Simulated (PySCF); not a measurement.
**Working out the ionisation energy of B**

B [He] 2s2 2p1 (2P) → B⁺ [He] 2s2 (1S). Computed with PySCF 2.14 in aug-cc-pwCVTZ, with the non-relativistic Hamiltonian (point nucleus). Frozen: 1s2. Energies in hartree (1 hartree = 27.21139 eV):

```json
{"part": "UHF", "B (lower)": "-24.532216", "B⁺ (upper)": "-24.236876"}
{"part": "CCSD correlation", "B (lower)": "-0.065810", "B⁺ (upper)": "-0.060647"}
{"part": "(T)", "B (lower)": "-0.001405", "B⁺ (upper)": "0.000000"}
```

Task: What does Hartree-Fock give?

Result: (-24.236876) − (-24.532216) = 0.295340 hartree = 8.037 eV.

Task: What do CCSD and CCSD(T) give?

Result: The CCSD correlation energies differ by 0.005163 hartree = 0.140 eV and the triples by 0.001405 hartree = 0.038 eV, so CCSD gives 8.177 eV and CCSD(T) 8.215 eV.

Measured between the centres of the two terms (NIST): 8.297 eV, so CCSD(T) (valence) is off by -0.082 eV.

What remains against the reference includes basis incompleteness, the frozen core and higher excitations.
